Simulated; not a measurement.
With r²SCAN+D4 (plane waves, PAW), P in the black phosphorus structure (Cmce) relaxes to a = 3.298 Å, b = 10.688 Å, c = 4.473 Å. P has 3 nearest neighbours from 2.21 Å (trigonal pyramidal).

Electronic character: no gap, with almost no states at the Fermi level (zero-gap or semimetallic).

Measured, for comparison: gap (eV) 0.35 [temperature not stated; as given in arXiv:1807.05623] against 0.00; V (Å³/atom) 18.97 [temperature not stated; as given in S. Appalakondaiah, G. Vaitheeswaran, S. Lebègue et al., Physical Review B (2012), arXiv:1211.3512] against 19.71. The calculation is for a static lattice.

The r²SCAN+D4 relaxation kept the symmetry of its start.

Potentials: the earlier of the program's two PAW sets. The files were generated under PBE; for other functionals the program regenerates the frozen cores, and for LDA and PBEsol the local potential too.
